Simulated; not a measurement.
# CHOSi (doublet): one geometry, many settings at a displaced geometry (v1)

What do other methods and options give for CHOSi (doublet) at this geometry, and how long do they take?

The runs use an electronic-structure code, Gaussian basis; the settings change from run to run.

23 further runs of the same task are left out: 11 that didn't finish, 12 set aside as unsound or not needed. Runs told in other sessions of the task aren't counted.

### 1 The system

The geometry is a PBE0/def2-TZVP stationary point (not a proven minimum) with its atoms shifted at random (size 0.040 Å).

4 atoms, charge 0, spin multiplicity 2.

Atoms are counted from 1 here; the program's logs count them from 0.

Bond lengths: C1–O2 1.137 Å, Si3–H4 1.475 Å.

### 2 NEVPT2(9,5)/6-31G

Contents of in.yaml:

```yaml
crystal:
  periodic: [false, false, false]
  atoms:
    - {symbol: C, position_ang: [-0.021965, -0.040381, 2.184823]}
    - {symbol: O, position_ang: [-0.022798, 0.032278, 1.050099]}
    - {symbol: Si, position_ang: [0.025166, -0.051505, -1.486841]}
    - {symbol: H, position_ang: [-0.077611, 1.403979, -1.273406]}
basis:
  gaussian: {orbitals: 6-31G, fitting: {mean_field: def2-universal-jkfit}}
magnetization: {spin_polarized: false, initial_magnetization: 1}
correlation: {method: sc_nevpt2, electrons: outside_noble_gas, active_space: {window: {electrons: 9, orbitals: 5}}}
scf: {lower_state_search: full}
```

Command:

```
$ dft run in.yaml --threads 1 --pin off --events-out ev --progress --plain --max-ram 2393MiB
```

What it wrote:

```text
Functional definition: HF
  name "HF"
  cite "Fock, Z. Phys. 61, 126 (1930) doi:10.1007/BF01340294"
  parent pbe
  exchange = exact_x
  correlation = 0
298 factors; integrals over basis functions are off by at most 8.2e-2 eV
mean field evaluation 1: about -10939.3407 eV, gradient 2.2e1 eV
mean field evaluation 2: about -10939.9545 eV, gradient 1.9e1 eV
mean field evaluation 4: about -10940.6316 eV, gradient 2.9e-1 eV
mean field evaluation 8: about -10940.2090 eV, gradient 1.7e0 eV
mean field evaluation 16: about -10940.6173 eV, gradient 1.6e0 eV
mean field evaluation 32: about -10940.3634 eV, gradient 7.5e0 eV
mean field evaluation 64: about -10940.6020 eV, gradient 1.6e0 eV
mean field -10940.63216777 eV, -402.0608163387 hartree, gradient 2.7e-6 eV, S^2 0.750000; 9 other end points of the search recorded, 0 dependent functions left out
reference -10940.63216777 eV, -402.0608163387 hartree; 15, 14 occupied and 18, 19 virtual orbitals, 298 factors
state -10940.63216777 eV, -402.0608163387 hartree
state -10940.63216777 eV, -402.0608163387 hartree; corrected -10946.80244600 eV, -402.2875698813 hartree
WARN: 4 active orbitals are nearly empty or full. The corrections depend on them more than the energy does, and are more stable in an active space without them
Total energy: -10946.80244600 eV, -402.2875698813 hartree
```

Wall time 1.1 s (1 thread of Arm Neoverse V1, shared host).

From the report: 5 determinants; active occupations 2.00, 2.00, 2.00, 2.00, 1.00. The report marks this result as in doubt.

### 3 BCCD(T) on UHF/cc-pVDZ

Contents of in.yaml:

```yaml
crystal:
  periodic: [false, false, false]
  atoms:
    - {symbol: C, position_ang: [-0.021965, -0.040381, 2.184823]}
    - {symbol: O, position_ang: [-0.022798, 0.032278, 1.050099]}
    - {symbol: Si, position_ang: [0.025166, -0.051505, -1.486841]}
    - {symbol: H, position_ang: [-0.077611, 1.403979, -1.273406]}
basis:
  gaussian: {orbitals: cc-pVDZ}
magnetization: {spin_polarized: true, initial_magnetization: 1}
hamiltonian: {pseudopotentials: {relativity: none}}
correlation: {method: bccd_t, electrons: outside_noble_gas}
scf: {lower_state_search: off}
```

Launched as before.

What it wrote:

```text
Functional definition: HF
  name "HF"
  cite "Fock, Z. Phys. 61, 126 (1930) doi:10.1007/BF01340294"
  parent pbe
  exchange = exact_x
  correlation = 0
these checks for a lower state are left out or cut short: stability, starts, cluster_reference, orbital_swaps, neighbouring_geometries, increment
495 factors; integrals over basis functions are off by at most 9.8e-4 eV
mean field evaluation 1: about -10942.4189 eV, gradient 1.6e1 eV
mean field evaluation 2: about -10942.4239 eV, gradient 1.6e1 eV
mean field evaluation 4: about -10943.7544 eV, gradient 2.2e0 eV
mean field evaluation 8: about -10943.8059 eV, gradient 2.1e-2 eV
mean field -10943.80586226 eV, -402.1774474601 hartree, gradient 1.7e-6 eV, S^2 0.775765; 0 other end points of the search recorded, 0 dependent functions left out
7 core orbitals not correlated: weight in the atoms' cores, before any rotation towards them, 1.000 or more for the frozen orbitals, at most 0.000 for the correlated occupied ones
reference -10943.80586226 eV, -402.1774474601 hartree; 8, 7 occupied and 36, 37 virtual orbitals, 495 factors
second order -9.66772704 eV of doubles, -0.00000000 eV of singles
cycle   1  -9.88098483 eV  change   -2.1e-1 eV  update   1.1e-1
cycle   2  -10.30455536 eV  change   -4.2e-1 eV  update   4.8e-2
cycle   3  -10.46369060 eV  change   -1.6e-1 eV  update   2.7e-2
cycle   4  -10.46345347 eV  change    2.4e-4 eV  update   9.2e-3
cycle   5  -10.46141222 eV  change    2.0e-3 eV  update   5.2e-3
cycle   6  -10.46359498 eV  change   -2.2e-3 eV  update   3.3e-3
cycle   7  -10.46264077 eV  change    9.5e-4 eV  update   1.8e-3
cycle   8  -10.46279854 eV  change   -1.6e-4 eV  update   8.0e-4
cycle   9  -10.46308561 eV  change   -2.9e-4 eV  update   3.3e-4
cycle  10  -10.46294890 eV  change    1.4e-4 eV  update   1.5e-4
cycle  11  -10.46302030 eV  change   -7.1e-5 eV  update   7.2e-5
cycle  12  -10.46299953 eV  change    2.1e-5 eV  update   3.9e-5
cycle  13  -10.46299712 eV  change    2.4e-6 eV  update   2.1e-5
cycle  14  -10.46302251 eV  change   -2.5e-5 eV  update   9.7e-6
cycle  15  -10.46301667 eV  change    5.8e-6 eV  update   4.9e-6
perturbative correction -0.39854119 eV, -0.0146461185 hartree
Total energy: -10954.66742012 eV, -402.5766023492 hartree
Checks for a lower state left out: stability, starts, cluster_reference, orbital_swaps, neighbouring_geometries, increment
```

Run time: 2.5 s. Hardware: 1 thread of Arm Neoverse V1, shared host.

From the report: ⟨S²⟩ of the determinant 0.776 (pure doublet: 0.75); correlation -10.8616 eV; largest double amplitude 0.08.

### 4 CISD/cc-pVDZ

Contents of in.yaml:

```yaml
crystal:
  periodic: [false, false, false]
  atoms:
    - {symbol: C, position_ang: [-0.021965, -0.040381, 2.184823]}
    - {symbol: O, position_ang: [-0.022798, 0.032278, 1.050099]}
    - {symbol: Si, position_ang: [0.025166, -0.051505, -1.486841]}
    - {symbol: H, position_ang: [-0.077611, 1.403979, -1.273406]}
basis:
  gaussian: {orbitals: cc-pVDZ}
magnetization: {spin_polarized: false, initial_magnetization: 1}
correlation: {active_space: {ras: {orbitals: [7, 1, 36], electrons: 15, max_holes: 2, max_particles: 2}, fixed_orbitals: true}}
accuracy: high
```

Same command.

What it wrote:

```text
Functional definition: HF
  name "HF"
  cite "Fock, Z. Phys. 61, 126 (1930) doi:10.1007/BF01340294"
  parent pbe
  exchange = exact_x
  correlation = 0
1030 factors; integrals over basis functions are off by at most 3.6e-9 eV
mean field evaluation 1: about -10942.4277 eV, gradient 2.2e1 eV
mean field evaluation 2: about -10942.4337 eV, gradient 2.2e1 eV
mean field evaluation 4: about -10943.6640 eV, gradient 2.6e0 eV
mean field evaluation 8: about -10943.6880 eV, gradient 6.3e-2 eV
mean field evaluation 16: about -10943.6880 eV, gradient 2.0e-8 eV
mean field -10943.68800184 eV, -402.1731161696 hartree, gradient 2.0e-8 eV, S^2 0.750000; 4 other end points of the search recorded, 0 dependent functions left out
reference -10943.68800184 eV, -402.1731161696 hartree; 15, 14 occupied and 36, 37 virtual orbitals, 1030 factors
state -10953.13514825 eV, -402.5202923964 hartree
Total energy: -10953.13514825 eV, -402.5202923964 hartree
```

Wall time 9 s (1 thread of Arm Neoverse V1, shared host).

From the report: 164,852 determinants.

### 5 NEVPT2(3,5)/STO-3G

Contents of in.yaml:

```yaml
crystal:
  periodic: [false, false, false]
  atoms:
    - {symbol: C, position_ang: [-0.021965, -0.040381, 2.184823]}
    - {symbol: O, position_ang: [-0.022798, 0.032278, 1.050099]}
    - {symbol: Si, position_ang: [0.025166, -0.051505, -1.486841]}
    - {symbol: H, position_ang: [-0.077611, 1.403979, -1.273406]}
basis:
  gaussian: {orbitals: STO-3G}
magnetization: {spin_polarized: false, initial_magnetization: 1}
correlation: {method: sc_nevpt2, electrons: valence, active_space: {window: {electrons: 3, orbitals: 5}, states: [{multiplicity: 2, weights: [0.5, 1, 1, 1]}, {multiplicity: 4, weights: [1]}], root: 3}}
scf: {lower_state_search: light}
```

Launched as before.

What it wrote:

```text
Functional definition: HF
  name "HF"
  cite "Fock, Z. Phys. 61, 126 (1930) doi:10.1007/BF01340294"
  parent pbe
  exchange = exact_x
  correlation = 0
329 factors; integrals over basis functions are off by at most 5.7e-8 eV
mean field evaluation 1: about -10809.9832 eV, gradient 1.5e1 eV
mean field evaluation 2: about -10810.0173 eV, gradient 1.5e1 eV
mean field evaluation 4: about -10810.7568 eV, gradient 8.6e-1 eV
mean field evaluation 8: about -10810.7610 eV, gradient 1.0e-4 eV
mean field evaluation 16: about -10810.7128 eV, gradient 4.6e-1 eV
mean field -10810.76103046 eV, -397.2881400725 hartree, gradient 1.4e-6 eV, S^2 0.750000; 5 other end points of the search recorded, 0 dependent functions left out
reference -10810.76103046 eV, -397.2881400725 hartree; 15, 14 occupied and 5, 6 virtual orbitals, 329 factors
state -10811.11298252 eV, -397.3010740721 hartree
state -10810.53534883 eV, -397.2798464256 hartree
state -10805.80286590 eV, -397.1059308855 hartree
state -10805.57585327 eV, -397.0975883254 hartree
state -10811.11298252 eV, -397.3010740721 hartree; corrected -10814.84118417 eV, -397.4380829554 hartree
state -10810.53534883 eV, -397.2798464256 hartree; corrected -10814.24842763 eV, -397.4162995547 hartree
state -10805.80286590 eV, -397.1059308855 hartree; corrected -10809.58051124 eV, -397.2447567911 hartree
state -10805.57585327 eV, -397.0975883254 hartree; corrected -10809.33043862 eV, -397.2355667921 hartree
state -10808.61965826 eV, -397.2094460955 hartree
state -10808.61965826 eV, -397.2094460955 hartree; corrected -10812.34928786 eV, -397.3465074553 hartree
state -10810.91590392 eV, -397.2938315671 hartree
state -10810.34103838 eV, -397.2727056482 hartree
state -10805.22228986 eV, -397.0845951097 hartree
state -10805.01849125 eV, -397.0771056490 hartree
state -10810.91590392 eV, -397.2938315671 hartree; corrected -10814.63640845 eV, -397.4305575866 hartree
state -10810.34103838 eV, -397.2727056482 hartree; corrected -10814.01248776 eV, -397.4076289242 hartree
state -10805.22228986 eV, -397.0845951097 hartree; corrected -10807.96537076 eV, -397.1854014734 hartree
state -10805.01849125 eV, -397.0771056490 hartree; corrected -10807.95035474 eV, -397.1848496450 hartree
state -10805.21419880 eV, -397.0842977687 hartree
state -10805.21419880 eV, -397.0842977687 hartree; corrected -10807.95002389 eV, -397.1848374862 hartree
state -10811.11298252 eV, -397.3010740721 hartree; corrected -10814.84118417 eV, -397.4380829554 hartree
state -10810.53534883 eV, -397.2798464256 hartree; corrected -10814.24842763 eV, -397.4162995547 hartree
state -10805.80286590 eV, -397.1059308855 hartree; corrected -10809.58051124 eV, -397.2447567911 hartree
state -10805.57585327 eV, -397.0975883254 hartree; corrected -10809.33043862 eV, -397.2355667921 hartree
state -10808.61965826 eV, -397.2094460955 hartree; corrected -10812.34928786 eV, -397.3465074553 hartree
Total energy: -10809.33043862 eV, -397.2355667921 hartree
```

It took 2.1 s on 1 thread of Arm Neoverse V1, shared host.

From the report: 50 determinants; active occupations (of the averaged states) 1.32, 0.93, 0.75, 0.00, 0.00.

### 6 All runs side by side

Where basis and cores are those of an earlier UCCSDT(Q)/cc-pVDZ run (-10954.7227 eV), and the records show the same count of frozen orbitals and kind of state, the miss against it is given; a blank cell means that this couldn't be shown. † marks a result that the program doubts.

| level | correlated | functions | energy (eV) | from UCCSDT(Q) (meV) | time |
| --- | --- | --- | --- | --- | --- |
| NEVPT2(9,5)/6-31G † | outside noble gas | 33 | -10946.8024 |  | 1.1 s |
| BCCD(T) on UHF/cc-pVDZ | outside noble gas | 51 | -10954.6674 |  | 2.5 s |
| CISD/cc-pVDZ | outside noble gas | 51 | -10953.1351 | 1587.6 | 9 s |
| NEVPT2(3,5)/STO-3G (excited root 3 of an average) | valence | 20 | -10809.3304 |  | 2.1 s |

### 7 What came out

| quantity | value |
| --- | --- |
| runs | 4 |
| quickest | NEVPT2(9,5)/6-31G †, 1.1 s |
| slowest | CISD/cc-pVDZ, 9 s |

What this shows: Total energies in different bases, with other cores or another treatment of relativity can't be set against each other. CISD/cc-pVDZ took 8 times as long as NEVPT2(9,5)/6-31G †; the jobs differ in more than the method.
